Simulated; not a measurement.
# BH2 (doublet): correlated methods under varied settings at angle H2–B1–H3 = 154.1°

What do other methods and options give for BH2 (doublet) at this geometry, and how long do they take?

Method: the settings change from run to run; program: unnamed code, Gaussian basis.

13 further runs of the same task are left out: 1 for a mislabelled method, 8 that didn't finish, 4 set aside as unsound or not needed.

## 1. The geometry

The geometry derives from a PBE0/def2-TZVP stationary point (not a proven minimum). One angle is set to the value named; bond lengths are kept.

3 atoms, charge 0, spin multiplicity 2.

Atoms are counted from 1 here; the program's logs count them from 0.

Bond lengths: B1–H2 1.191 Å, B1–H3 1.191 Å. Angles: H2–B1–H3 154.1°.

## 2. BCCD on UHF/STO-3G

Contents of in.yaml:

```yaml
crystal:
  periodic: [false, false, false]
  atoms:
    - {symbol: B, position_ang: [0.000000, -0.041956, 0.000000]}
    - {symbol: H, position_ang: [0.000000, 0.225006, -1.160962]}
    - {symbol: H, position_ang: [0.000000, 0.225006, 1.160962]}
basis:
  gaussian: {orbitals: STO-3G}
magnetization: {spin_polarized: true, initial_magnetization: 1}
correlation: {method: bccd, electrons: valence}
scf: {omitted_lower_state_checks: [cluster_reference]}
```

On the command line:

```
dft run in.yaml --threads 1 --pin off --events-out ev --progress --plain --max-ram 2393MiB
```

Log:

```text
Functional definition: HF
  name "HF"
  cite "Fock, Z. Phys. 61, 126 (1930) doi:10.1007/BF01340294"
  parent pbe
  exchange = exact_x
  correlation = 0
these checks for a lower state are left out or cut short: cluster_reference
84 factors; integrals over basis functions are off by at most 9.7e-6 eV
mean field evaluation 1: about -690.2214 eV, gradient 7.2e0 eV
mean field evaluation 2: about -690.2198 eV, gradient 7.2e0 eV
mean field evaluation 4: about -690.9868 eV, gradient 8.0e-1 eV
mean field evaluation 8: about -691.0007 eV, gradient 9.0e-3 eV
mean field evaluation 16: about -690.4212 eV, gradient 2.8e-5 eV
mean field evaluation 32: about -690.4211 eV, gradient 3.1e-2 eV
mean field -691.00073138 eV, -25.3938085010 hartree, gradient 1.2e-6 eV, S^2 0.757178; 6 other end points of the search recorded, 0 dependent functions left out
1 core orbitals not correlated: weight in the atoms' cores, before any rotation towards them, 1.000 or more for the frozen orbitals, at most 0.000 for the correlated occupied ones
reference -691.00073138 eV, -25.3938085010 hartree; 3, 2 occupied and 3, 4 virtual orbitals, 84 factors
second order -0.67290316 eV of doubles, -0.00000000 eV of singles
cycle   1  -0.90276685 eV  change   -2.3e-1 eV  update   3.8e-2
cycle   2  -1.04101209 eV  change   -1.4e-1 eV  update   1.7e-2
cycle   3  -1.04955330 eV  change   -8.5e-3 eV  update   4.8e-3
cycle   4  -1.05123274 eV  change   -1.7e-3 eV  update   9.4e-4
cycle   5  -1.05053047 eV  change    7.0e-4 eV  update   2.0e-4
cycle   6  -1.05097548 eV  change   -4.5e-4 eV  update   7.4e-5
cycle   7  -1.05083521 eV  change    1.4e-4 eV  update   3.0e-5
cycle   8  -1.05082852 eV  change    6.7e-6 eV  update   9.6e-6
cycle   9  -1.05083227 eV  change   -3.8e-6 eV  update   1.5e-6
Total energy: -692.05156365 eV, -25.4324258746 hartree
Checks for a lower state left out: cluster_reference
```

It took 0.18 s on 1 thread of Arm Neoverse V1, shared host.

From the report: ⟨S²⟩ of the determinant 0.757 (pure doublet: 0.75); correlation -1.0508 eV; largest double amplitude 0.07.

## 3. NEVPT2(1,8)/def2-SVPD

Contents of in.yaml:

```yaml
crystal:
  periodic: [false, false, false]
  atoms:
    - {symbol: B, position_ang: [0.000000, -0.041956, 0.000000]}
    - {symbol: H, position_ang: [0.000000, 0.225006, -1.160962]}
    - {symbol: H, position_ang: [0.000000, 0.225006, 1.160962]}
basis:
  gaussian: {orbitals: def2-SVPD}
magnetization: {spin_polarized: false, initial_magnetization: 1}
correlation: {method: sc_nevpt2, electrons: all, active_space: {window: {electrons: 1, orbitals: 8}}}
```

Launched as before.

Log (excerpt; [...] marks lines left out):

```text
Functional definition: HF
  name "HF"
  cite "Fock, Z. Phys. 61, 126 (1930) doi:10.1007/BF01340294"
  parent pbe
[...]
361 factors; integrals over basis functions are off by at most 6.1e-4 eV
[...]
mean field -699.91370608 eV, -25.7213542798 hartree, gradient 1.3e-6 eV, S^2 0.750000; 6 other end points of the search recorded, 0 dependent functions left out
reference -699.91370608 eV, -25.7213542798 hartree; 4, 3 occupied and 32, 33 virtual orbitals, 361 factors
state -699.91370608 eV, -25.7213542798 hartree
state -699.91370608 eV, -25.7213542798 hartree; corrected -701.95446865 eV, -25.7963509212 hartree
WARN: 7 active orbitals are nearly empty or full. The corrections depend on them more than the energy does, and are more stable in an active space without them
Total energy: -701.95446865 eV, -25.7963509212 hartree
```

Run time: 0.63 s. Hardware: 1 thread of Arm Neoverse V1, shared host.

From the report: 4 determinants; active occupations 1.00, 0.00, 0.00, 0.00, 0.00, 0.00, 0.00, 0.00. The report marks this result as in doubt.

## 4. NEVPT4(SD)(3,8)/def2-SVP

Contents of in.yaml:

```yaml
crystal:
  periodic: [false, false, false]
  atoms:
    - {symbol: B, position_ang: [0.000000, -0.041956, 0.000000]}
    - {symbol: H, position_ang: [0.000000, 0.225006, -1.160962]}
    - {symbol: H, position_ang: [0.000000, 0.225006, 1.160962]}
basis:
  gaussian: {orbitals: def2-SVP}
magnetization: {spin_polarized: false, initial_magnetization: 1}
correlation: {method: fic_nevpt4_sd, electrons: valence, active_space: {window: {electrons: 3, orbitals: 8}}}
```

Launched as before.

Log (excerpt; [...] marks lines left out):

```text
Functional definition: HF
  name "HF"
  cite "Fock, Z. Phys. 61, 126 (1930) doi:10.1007/BF01340294"
  parent pbe
[...]
250 factors; integrals over basis functions are off by at most 6.8e-4 eV
[...]
mean field -699.89935641 eV, -25.7208269392 hartree, gradient 3.2e-6 eV, S^2 0.750000; 6 other end points of the search recorded, 0 dependent functions left out
reference -699.89935641 eV, -25.7208269392 hartree; 4, 3 occupied and 20, 21 virtual orbitals, 250 factors
state -700.93494498 eV, -25.7588841173 hartree
state -700.93494498 eV, -25.7588841173 hartree; corrected -702.27384273 eV, -25.8080877019 hartree
state -700.92988242 eV, -25.7586980716 hartree
state -700.92988242 eV, -25.7586980716 hartree; corrected -702.27248481 eV, -25.8080377993 hartree
state -700.93494498 eV, -25.7588841173 hartree; corrected -702.27384273 eV, -25.8080877019 hartree
the orbitals are reached from a further start. From the first start the search ends at -700.92980658 eV, -25.7586952844 hartree
Total energy: -702.27384273 eV, -25.8080877019 hartree
```

Run time: 2.8 s. Hardware: 1 thread of Arm Neoverse V1, shared host.

From the report: 120 determinants; active occupations 1.96, 1.00, 0.02, 0.01, 0.01, 0.00, 0.00, 0.00.

## 5. NEVPT2(1,8)/aug-cc-pVDZ

Contents of in.yaml:

```yaml
crystal:
  periodic: [false, false, false]
  atoms:
    - {symbol: B, position_ang: [0.000000, -0.041956, 0.000000]}
    - {symbol: H, position_ang: [0.000000, 0.225006, -1.160962]}
    - {symbol: H, position_ang: [0.000000, 0.225006, 1.160962]}
basis:
  gaussian: {orbitals: aug-cc-pVDZ}
magnetization: {spin_polarized: false, initial_magnetization: 1}
correlation: {method: sc_nevpt2, electrons: outside_noble_gas, active_space: {window: {electrons: 1, orbitals: 8}, states: [{multiplicity: 2, weights: [0.5, 1, 1]}], root: 0}}
```

Same command.

Log (excerpt; [...] marks lines left out):

```text
Functional definition: HF
  name "HF"
  cite "Fock, Z. Phys. 61, 126 (1930) doi:10.1007/BF01340294"
  parent pbe
[...]
646 factors; integrals over basis functions are off by at most 1.2e-7 eV
[...]
mean field -700.51397124 eV, -25.7434136177 hartree, gradient 2.8e-6 eV, S^2 0.750000; 7 other end points of the search recorded, 0 dependent functions left out
reference -700.51397124 eV, -25.7434136177 hartree; 4, 3 occupied and 37, 38 virtual orbitals, 646 factors
state -700.36438076 eV, -25.7379162690 hartree
state -699.93457382 eV, -25.7221211551 hartree
state -695.73132188 eV, -25.5676544954 hartree
state -700.36438076 eV, -25.7379162690 hartree; corrected -702.49556660 eV, -25.8162359041 hartree
state -699.93457382 eV, -25.7221211551 hartree; corrected -702.08760183 eV, -25.8012434753 hartree
state -695.73132188 eV, -25.5676544954 hartree; corrected -697.61210230 eV, -25.6367719011 hartree
WARN: 5 active orbitals are nearly empty or full. The corrections depend on them more than the energy does, and are more stable in an active space without them
Total energy: -702.49556660 eV, -25.8162359041 hartree
```

Run time: 0.81 s. Hardware: 1 thread of Arm Neoverse V1, shared host.

From the report: 4 determinants; active occupations (of the averaged states) 0.40, 0.40, 0.20, 0.00, 0.00, 0.00, 0.00, 0.00. The report marks this result as in doubt.

## 6. CCSDT(Q)/aug-cc-pVDZ

in.yaml: that of step 5 with these lines changed.

```diff
@@ -9,2 +9,3 @@
 magnetization: {spin_polarized: false, initial_magnetization: 1}
-correlation: {method: sc_nevpt2, electrons: outside_noble_gas, active_space: {window: {electrons: 1, orbitals: 8}, states: [{multiplicity: 2, weights: [0.5, 1, 1]}], root: 0}}
+hamiltonian: {xc: {name: PBE}}
+correlation: {method: ccsdt_q, electrons: valence}
```

Launched as before.

Log (excerpt; [...] marks lines left out):

```text
Functional definition: PBE
  name "PBE"
  cite "Perdew, Burke & Ernzerhof, Phys. Rev. Lett. 77, 3865 (1996) doi:10.1103/PhysRevLett.77.3865"
  parent pbe
[...]
646 factors; integrals over basis functions are off by at most 1.2e-7 eV
[...]
mean field -703.94607190 eV, -25.8695409904 hartree, gradient 1.7e-6 eV, S^2 0.750000; 6 other end points of the search recorded, 0 dependent functions left out
[...]
1 core orbitals not correlated: weight in the atoms' cores, before any rotation towards them, 1.000 or more for the frozen orbitals, at most 0.000 for the correlated occupied ones
reference -700.38696179 eV, -25.7387461066 hartree; 3, 2 occupied and 37, 38 virtual orbitals, 646 factors
second order -1.96944245 eV of doubles, -0.11088064 eV of singles
cycle   1  -2.47928521 eV  change   -4.0e-1 eV  update   4.5e-2
[...]
cycle  13  -2.66800083 eV  change   -2.8e-7 eV  update   5.1e-7
perturbative correction -0.00080611 eV, -0.0000296241 hartree
Total energy: -703.05576874 eV, -25.8368229530 hartree
```

It took 12 s on 1 thread of Arm Neoverse V1, shared host.

From the report: correlation -2.6688 eV; T1 0.021; largest double amplitude 0.04. The orbitals are Kohn-Sham ones, so correlation energy and T1 don't compare with those on Hartree-Fock orbitals.

## 7. CCSDT(Q)/B on UHF/STO-3G

Contents of in.yaml:

```yaml
crystal:
  periodic: [false, false, false]
  atoms:
    - {symbol: B, position_ang: [0.000000, -0.041956, 0.000000]}
    - {symbol: H, position_ang: [0.000000, 0.225006, -1.160962]}
    - {symbol: H, position_ang: [0.000000, 0.225006, 1.160962]}
basis:
  gaussian: {orbitals: STO-3G}
magnetization: {spin_polarized: true, initial_magnetization: 1}
correlation: {method: ccsdt_q_b, electrons: outside_noble_gas}
```

Launched as before.

Log (excerpt; [...] marks lines left out):

```text
Functional definition: HF
  name "HF"
  cite "Fock, Z. Phys. 61, 126 (1930) doi:10.1007/BF01340294"
  parent pbe
[...]
92 factors; integrals over basis functions are off by at most 1.9e-8 eV
[...]
mean field -691.00074536 eV, -25.3938090149 hartree, gradient 1.2e-6 eV, S^2 0.757178; 7 other end points of the search recorded, 0 dependent functions left out
determinant -691.00074536 eV, -25.3938090149 hartree, with singles and doubles -692.05123469 eV, -25.4324137857 hartree
determinant -690.42116898 eV, -25.3725099759 hartree, with singles and doubles -691.52044537 eV, -25.4129076378 hartree
determinant -691.00074536 eV, -25.3938090149 hartree, with singles and doubles -692.05153375 eV, -25.4324247758 hartree
determinant -690.42116898 eV, -25.3725099759 hartree, with singles and doubles -691.52114783 eV, -25.4129334530 hartree
1 core orbitals not correlated: weight in the atoms' cores, before any rotation towards them, 1.000 or more for the frozen orbitals, at most 0.000 for the correlated occupied ones
reference -691.00074536 eV, -25.3938090149 hartree; 3, 2 occupied and 3, 4 virtual orbitals, 92 factors
second order -0.67290336 eV of doubles, -0.00000000 eV of singles
cycle   1  -0.90213503 eV  change   -2.3e-1 eV  update   3.9e-2
[...]
cycle  11  -1.05974138 eV  change    7.3e-8 eV  update   1.3e-7
perturbative correction -0.00018122 eV, -0.0000066598 hartree
Total energy: -692.06066797 eV, -25.4327604523 hartree
```

Run time: 0.9 s. Hardware: 1 thread of Arm Neoverse V1, shared host.

From the report: ⟨S²⟩ of the determinant 0.757 (pure doublet: 0.75); correlation -1.0599 eV; T1 0.005; largest double amplitude 0.07.

## 8. BCCD(T) on ROHF/cc-pVDZ

Contents of in.yaml:

```yaml
crystal:
  periodic: [false, false, false]
  atoms:
    - {symbol: B, position_ang: [0.000000, -0.041956, 0.000000]}
    - {symbol: H, position_ang: [0.000000, 0.225006, -1.160962]}
    - {symbol: H, position_ang: [0.000000, 0.225006, 1.160962]}
basis:
  gaussian: {orbitals: cc-pVDZ, point_charges: [{charge: -0.50, position_ang: [3.188, 0.734, -0.235]}]}
magnetization: {spin_polarized: false, initial_magnetization: 1}
correlation: {method: bccd_t, electrons: outside_noble_gas, diis_vectors: 2}
scf: {lower_state_search: full}
```

The command is unchanged.

Log (excerpt; [...] marks lines left out):

```text
Functional definition: HF
  name "HF"
  cite "Fock, Z. Phys. 61, 126 (1930) doi:10.1007/BF01340294"
  parent pbe
[...]
221 factors; integrals over basis functions are off by at most 5.4e-4 eV
[...]
mean field -700.61992067 eV, -25.7473071875 hartree, gradient 7.4e-6 eV, S^2 0.750000; 8 other end points of the search recorded, 0 dependent functions left out
[...]
determinant -700.61992067 eV, -25.7473071875 hartree, with singles and doubles -703.05546906 eV, -25.8368119399 hartree
determinant -699.90269358 eV, -25.7209495781 hartree, with singles and doubles -702.43671640 eV, -25.8140731990 hartree
1 core orbitals not correlated: weight in the atoms' cores, before any rotation towards them, 1.000 or more for the frozen orbitals, at most 0.000 for the correlated occupied ones
reference -700.61992067 eV, -25.7473071875 hartree; 3, 2 occupied and 20, 21 virtual orbitals, 221 factors
second order -1.84923202 eV of doubles, -0.03451604 eV of singles
cycle   1  -2.43650655 eV  change   -9.6e-4 eV  update   1.9e-3
[...]
cycle  13  -2.43570060 eV  change   -1.4e-6 eV  update   5.8e-6
perturbative correction -0.03281923 eV, -0.0012060845 hartree
Total energy: -703.08844050 eV, -25.8380236179 hartree
```

Wall time 0.39 s (1 thread of Arm Neoverse V1, shared host).

From the report: correlation -2.4685 eV; largest double amplitude 0.05.

## 9. CCSDT(Q)/aug-cc-pVDZ

Contents of in.yaml:

```yaml
crystal:
  periodic: [false, false, false]
  atoms:
    - {symbol: B, position_ang: [0.000000, -0.041956, 0.000000]}
    - {symbol: H, position_ang: [0.000000, 0.225006, -1.160962]}
    - {symbol: H, position_ang: [0.000000, 0.225006, 1.160962]}
basis:
  gaussian: {orbitals: aug-cc-pVDZ}
magnetization: {spin_polarized: true, initial_magnetization: 1}
hamiltonian: {xc: {name: r2SCAN}}
correlation: {method: ccsdt_q, electrons: valence, diis_vectors: 1}
```

The command is unchanged.

Log (excerpt; [...] marks lines left out):

```text
Functional definition: r2SCAN
  name "r2SCAN"
  cite "Furness, Kaplan, Ning, Perdew & Sun, J. Phys. Chem. Lett. 11, 8208 (2020) doi:10.1021/acs.jpclett.0c02405"
  cite "Furness, Kaplan, Ning, Perdew & Sun, J. Phys. Chem. Lett. 11, 9248 (2020) doi:10.1021/acs.jpclett.0c03077"
  parent r2scan
[...]
646 factors; integrals over basis functions are off by at most 1.2e-7 eV
[...]
mean field -704.87942730 eV, -25.9038411690 hartree, gradient 1.9e-6 eV, S^2 0.755885; 6 other end points of the search recorded, 0 dependent functions left out
1 core orbitals not correlated: weight in the atoms' cores, before any rotation towards them, 1.000 or more for the frozen orbitals, at most 0.000 for the correlated occupied ones
reference -700.51044560 eV, -25.7432840529 hartree; 3, 2 occupied and 37, 38 virtual orbitals, 646 factors
second order -1.93202454 eV of doubles, -0.03784433 eV of singles
cycle   1  -2.36336105 eV  change   -3.9e-1 eV  update   4.5e-2
[...]
cycle  19  -2.55790054 eV  change   -9.1e-8 eV  update   5.0e-7
perturbative correction -0.00075956 eV, -0.0000279135 hartree
Total energy: -703.06910570 eV, -25.8373130773 hartree
```

It took 15 s on 1 thread of Arm Neoverse V1, shared host.

From the report: ⟨S²⟩ of the determinant 0.756 (pure doublet: 0.75); correlation -2.5587 eV; T1 0.011; largest double amplitude 0.04. The orbitals are Kohn-Sham ones, so correlation energy and T1 don't compare with those on Hartree-Fock orbitals.

## 10. CCSDT on ROHF/def2-SVPD

Contents of in.yaml:

```yaml
crystal:
  periodic: [false, false, false]
  atoms:
    - {symbol: B, position_ang: [0.000000, -0.041956, 0.000000]}
    - {symbol: H, position_ang: [0.000000, 0.225006, -1.160962]}
    - {symbol: H, position_ang: [0.000000, 0.225006, 1.160962]}
basis:
  gaussian: {orbitals: def2-SVPD}
magnetization: {spin_polarized: false, initial_magnetization: 1}
correlation: {method: ccsdt, electrons: outside_noble_gas}
output: {forces: true}
```

Launched as before.

Log (excerpt; [...] marks lines left out):

```text
Functional definition: HF
  name "HF"
  cite "Fock, Z. Phys. 61, 126 (1930) doi:10.1007/BF01340294"
  parent pbe
[...]
579 factors; integrals over basis functions are off by at most 2.4e-7 eV
[...]
mean field -699.91370544 eV, -25.7213542564 hartree, gradient 1.4e-6 eV, S^2 0.750000; 6 other end points of the search recorded, 0 dependent functions left out
[...]
determinant -699.91370544 eV, -25.7213542564 hartree, with singles and doubles -702.44471382 eV, -25.8143670986 hartree
determinant -699.41654033 eV, -25.7030837756 hartree, with singles and doubles -702.05118169 eV, -25.7999050595 hartree
determinant -699.91370544 eV, -25.7213542564 hartree, with singles and doubles -702.42792889 eV, -25.8137502640 hartree
determinant -699.41654033 eV, -25.7030837756 hartree, with singles and doubles -702.02986846 eV, -25.7991218130 hartree
1 core orbitals not correlated: weight in the atoms' cores, before any rotation towards them, 1.000 or more for the frozen orbitals, at most 0.000 for the correlated occupied ones
reference -699.91370544 eV, -25.7213542564 hartree; 3, 2 occupied and 32, 33 virtual orbitals, 579 factors
second order -1.93297397 eV of doubles, -0.03532765 eV of singles
cycle   1  -2.36690124 eV  change   -4.0e-1 eV  update   4.6e-2
[...]
cycle  14  -2.56442822 eV  change    1.9e-7 eV  update   1.2e-7
[...]
Total energy: -702.47813366 eV, -25.8155952553 hartree
Atom 0 at     0.000000    -0.041956     0.000000 Å, force    -0.000000    -1.046626     0.000000 eV/Å
Atom 1 at     0.000000     0.225006    -1.160962 Å, force     0.000000     0.523313     0.104420 eV/Å
Atom 2 at     0.000000     0.225006     1.160962 Å, force     0.000000     0.523313    -0.104420 eV/Å
Dipole moment:    -0.000000     0.102651    -0.000000 e Å
```

Run time: 12 s. Hardware: 1 thread of Arm Neoverse V1, shared host; peak memory 0.25 GiB.

From the report: correlation -2.5644 eV; T1 0.017; largest double amplitude 0.06.

## 11. All runs side by side

Where basis and cores are those of an earlier FCI/aug-cc-pVDZ run (-703.0821 eV), and the state is the same kind, the miss against it is given. † marks a result that the program doubts.

```tsv
level	correlated	functions	energy (eV)	from FCI (meV)	time
BCCD on UHF/STO-3G	valence	7	-692.0516		0.18 s
NEVPT2(1,8)/def2-SVPD †	all	36	-701.9545		0.63 s
NEVPT4(SD)(3,8)/def2-SVP	valence	24	-702.2738		2.8 s
NEVPT2(1,8)/aug-cc-pVDZ (lowest root of an average) †	outside noble gas	41	-702.4956		0.81 s
CCSDT(Q)/aug-cc-pVDZ (on PBE orbitals)	valence	41	-703.0558	26.3	12 s
CCSDT(Q)/B on UHF/STO-3G	outside noble gas	7	-692.0607		0.9 s
BCCD(T) on ROHF/cc-pVDZ (beside a point charge)	outside noble gas	24	-703.0884		0.39 s
CCSDT(Q)/aug-cc-pVDZ (on r2SCAN orbitals)	valence	41	-703.0691	13.0	15 s
CCSDT on ROHF/def2-SVPD	outside noble gas	36	-702.4781		12 s
```

## 12. Results

| quantity | value |
| --- | --- |
| runs | 9 |
| quickest | BCCD on UHF/STO-3G, 0.18 s |
| slowest | CCSDT(Q)/aug-cc-pVDZ (on r2SCAN orbitals), 15 s |

Total energies in different bases, with other cores or another treatment of relativity can't be set against each other. CCSDT(Q)/aug-cc-pVDZ (on r2SCAN orbitals) took 81 times as long as BCCD on UHF/STO-3G; the jobs differ in more than the method. Among the correlated runs with a miss given, it spans +13 to +26 meV. Cores frozen from Kohn-Sham orbitals shift the total energy.
